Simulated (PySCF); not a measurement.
# B2H4Cl− (SMILES B[BH2-]Cl): CAM-B3LYP/aug-cc-pVDZ (density fitting with def2-universal-jkfit)

Aim: the vertical ionisation energy of B2H4Cl− at CAM-B3LYP/aug-cc-pVDZ (density fitting with def2-universal-jkfit), from 2 runs. 

The calculation is run with PySCF 2.14.0.

2 further runs of the same task are left out: 2 set aside as unsound or not needed.

### 1 The structure to begin with

The species is B2H4Cl− (7 atoms), meant as a singlet with charge -1. As SMILES, `B[BH2-]Cl`. Geometry: relaxed at GFN2-xTB.

Bond lengths: B1–B2 1.668 Å, B2–Cl3 1.942 Å, B1–H4 1.187 Å, B1–H5 1.193 Å, B2–H6 1.214 Å, B2–H7 1.214 Å. Angles: B1–B2–Cl3 113.1°, B1–B2–H6 113.6°, B1–B2–H7 113.5°, Cl3–B2–H6 103.6°, Cl3–B2–H7 103.7°, B2–B1–H4 127.5°, B2–B1–H5 119.9°, H6–B2–H7 108.4°, H4–B1–H5 112.6°.

### 2 The energy at CAM-B3LYP/aug-cc-pVDZ (density fitting with def2-universal-jkfit)

The input, run.py:

```python
from pyscf import gto, dft

mol = gto.M(
    atom='''
B     -0.832540    -0.102690    -0.575030
B      0.541540     0.210460     0.317780
Cl     1.136380    -1.313640     1.363130
H     -1.443690    -1.119080    -0.629330
H     -1.303990     0.752440    -1.259920
H      0.393860     1.085900     1.146030
H      1.508450     0.486610    -0.362670
''',
    basis='aug-cc-pvdz',
    charge=-1,
    max_memory=1860,
    verbose=3,
)

ks = dft.RKS(mol)
ks.xc = 'cam-b3lyp'
ks = ks.density_fit(auxbasis='def2-universal-jkfit')
ks.grids.level = 4
ks.conv_tol = 1e-10
ks.kernel()
if not ks.converged:
    ks = ks.newton().run(ks.mo_coeff, ks.mo_occ)

e_tot = ks.e_tot
print('E = %.10f Eh' % e_tot)
```

On the command line:

```bash
OMP_NUM_THREADS=1 python run.py
```

Standard output:

```text
converged SCF energy = -512.330242746246
E = -512.3302427462 Eh
```

Wall time 6.6 s (1 thread of AMD EPYC 9R14 (Zen 4), shared host); peak memory 0.47 GiB.

### 3 Doublet neutral B2H4Cl at the same level

The input, start.xyz:

```xyz
7

B     -0.832540    -0.102690    -0.575030
B      0.541540     0.210460     0.317780
Cl     1.136380    -1.313640     1.363130
H     -1.443690    -1.119080    -0.629330
H     -1.303990     0.752440    -1.259920
H      0.393860     1.085900     1.146030
H      1.508450     0.486610    -0.362670
```

The input, run.py:

```python
from pyscf import gto, dft

mol = gto.M(
    atom='start.xyz',
    verbose=4,
    spin=1,
    basis='aug-cc-pvdz',
    max_memory=1860,
)

mf = dft.UKS(mol)
mf.xc = 'cam-b3lyp'
mf = mf.density_fit(auxbasis='def2-universal-jkfit')
mf.grids.level = 4
mf.conv_tol = 1e-10
mf.kernel()
if not mf.converged:
    mf = mf.newton().run(mf.mo_coeff, mf.mo_occ)

e_tot = mf.e_tot
print(f'total energy: {e_tot:.8f} hartree')
```

On the command line:

```bash
OMP_NUM_THREADS=1 python run.py
```

Standard output:

```text
PySCF version 2.14.0

[INPUT] num. atoms = 7
[INPUT] num. electrons = 31
[INPUT] charge = 0
[INPUT] spin (= nelec alpha-beta = 2S) = 1
[INPUT] symmetry False subgroup None
[INPUT] Mole.unit = angstrom
[INPUT] Symbol           X                Y                Z      unit          X                Y                Z       unit  Magmom
[INPUT]  1 B     -0.832540000000  -0.102690000000  -0.575030000000 AA   -1.573272587745  -0.194055975732  -1.086649213409 Bohr   0.0
[INPUT]  2 B      0.541540000000   0.210460000000   0.317780000000 AA    1.023362285497   0.397711760176   0.600517167864 Bohr   0.0
[INPUT]  3 Cl     1.136380000000  -1.313640000000   1.363130000000 AA    2.147446973433  -2.482419826274   2.575942372178 Bohr   0.0
[INPUT]  4 H     -1.443690000000  -1.119080000000  -0.629330000000 AA   -2.728178708773  -2.114754711478  -1.189261341973 Bohr   0.0
[INPUT]  5 H     -1.303990000000   0.752440000000  -1.259920000000 AA   -2.464183969172   1.421905525168  -2.380903738862 Bohr   0.0
[INPUT]  6 H      0.393860000000   1.085900000000   1.146030000000 AA    0.744287531421   2.052053598665   2.165682830535 Bohr   0.0
[INPUT]  7 H      1.508450000000   0.486610000000  -0.362670000000 AA    2.850557372600   0.919559629475  -0.685346973596 Bohr   0.0

nuclear repulsion = 72.3627514334998
number of shells = 44
number of NR pGTOs = 164
number of NR cGTOs = 109
basis = aug-cc-pvdz
ecp = {}

******** <class 'pyscf.df.df_jk.DFUKS'> ********
method = DFUKS
initial guess = minao
damping factor = 0
level_shift factor = 0
DIIS = <class 'pyscf.scf.diis.CDIIS'>
diis_start_cycle = 1
diis_space = 8
diis_damp = 0
SCF conv_tol = 1e-10
SCF conv_tol_grad = None
SCF max_cycles = 50
direct_scf = False
number electrons alpha = 16  beta = 15
XC library pyscf.dft.libxc version 7.0.0
    S. Lehtola, C. Steigemann, M. J.T. Oliveira, and M. A.L. Marques.,  SoftwareX 7, 1–5 (2018)
XC functionals = cam-b3lyp
    T. Yanai, D. P. Tew, and N. C. Handy.,  Chem. Phys. Lett. 393, 51 (2004)
radial grids:
    Treutler-Ahlrichs [JCP 102, 346 (1995); DOI:10.1063/1.469408] (M4) radial grids

becke partition: Becke, JCP 88, 2547 (1988); DOI:10.1063/1.454033
pruning grids: <function nwchem_prune>
grids dens level: 4
symmetrized grids: False
atomic radii adjust function: <function treutler_atomic_radii_adjust>
small_rho_cutoff = 0
Set gradient conv threshold to 1e-05
tot grids = 147736
******** <class 'pyscf.df.df.DF'> ********
auxbasis = def2-universal-jkfit
Create RSH-DF object <pyscf.df.df.DF object> for omega=0.33
******** <class 'pyscf.df.df.DF'> ********
auxbasis = auxmol.basis = def2-universal-jkfit
init E= -512.192692011888
[... the frontier-level lines of each cycle are left out ...]


cycle= 1 E= -512.145085196251  delta_E= 0.0476  |g|= 0.186  |ddm|= 3.94
cycle= 2 E= -512.139674893986  delta_E= 0.00541  |g|= 0.25  |ddm|= 1.29
cycle= 3 E= -512.178562033782  delta_E= -0.0389  |g|= 0.0202  |ddm|= 0.657
cycle= 4 E= -512.17929920889  delta_E= -0.000737  |g|= 0.0138  |ddm|= 0.156
cycle= 5 E= -512.179545629645  delta_E= -0.000246  |g|= 0.00674  |ddm|= 0.0558
cycle= 6 E= -512.179662613452  delta_E= -0.000117  |g|= 0.00462  |ddm|= 0.0435
cycle= 7 E= -512.179721246217  delta_E= -5.86e-05  |g|= 0.00228  |ddm|= 0.039
cycle= 8 E= -512.179735654574  delta_E= -1.44e-05  |g|= 0.000359  |ddm|= 0.0251
cycle= 9 E= -512.179736095244  delta_E= -4.41e-07  |g|= 0.000116  |ddm|= 0.00402
cycle= 10 E= -512.179736132812  delta_E= -3.76e-08  |g|= 5.27e-05  |ddm|= 0.000773
cycle= 11 E= -512.179736142437  delta_E= -9.63e-09  |g|= 2.91e-05  |ddm|= 0.00061
cycle= 12 E= -512.179736145428  delta_E= -2.99e-09  |g|= 1.25e-05  |ddm|= 0.000264
cycle= 13 E= -512.179736146465  delta_E= -1.04e-09  |g|= 5.9e-06  |ddm|= 0.000149
cycle= 14 E= -512.17973614674  delta_E= -2.74e-10  |g|= 3.59e-06  |ddm|= 7.97e-05
cycle= 15 E= -512.179736146813  delta_E= -7.31e-11  |g|= 1.44e-06  |ddm|= 4.89e-05
Extra cycle  E= -512.17973614682  delta_E= -6.82e-12  |g|= 1.14e-06  |ddm|= 7.28e-06
converged SCF energy = -512.17973614682  <S^2> = 0.7549089  2S+1 = 2.0049029
total energy: -512.17973615 hartree
```

It took 14 s on 1 thread of AMD EPYC 9R14 (Zen 4), shared host; peak memory 0.46 GiB.

### 4 Outcome

Level: CAM-B3LYP/aug-cc-pVDZ (density fitting with def2-universal-jkfit).

```
                                                              quantity          value
                                         singlet B2H4Cl−: total energy  -512.33024 Eh
                                          singlet B2H4Cl−: HOMO energy       -3.20 eV
                                          singlet B2H4Cl−: LUMO energy        3.39 eV
singlet B2H4Cl−: HOMO–LUMO gap (to an unbound level, set by the basis)        6.58 eV
                                  doublet neutral B2H4Cl: total energy  -512.17974 Eh
                                 doublet neutral B2H4Cl: dipole moment         1.27 D
            doublet neutral B2H4Cl: HOMO energy (highest over α and β)       -9.86 eV
             doublet neutral B2H4Cl: LUMO energy (lowest over α and β)       -5.03 eV
                                          doublet neutral B2H4Cl: ⟨S²⟩          0.755
                   vertical detachment energy (to the doublet neutral)       4.095 eV
```

What this shows: The vertical ionisation energy comes to 4.10 eV (395 kJ/mol). The negative HOMO energy of the first species, 3.20 eV, lies 0.90 eV below that difference. Mulliken charges (singlet B2H4Cl−) run from -2.12 on B1 to +0.95 on H4; in a basis this large or diffuse they mean little. Mulliken charges (doublet neutral B2H4Cl) run from -1.81 on B1 to +0.95 on H4; in a basis this large or diffuse they mean little.
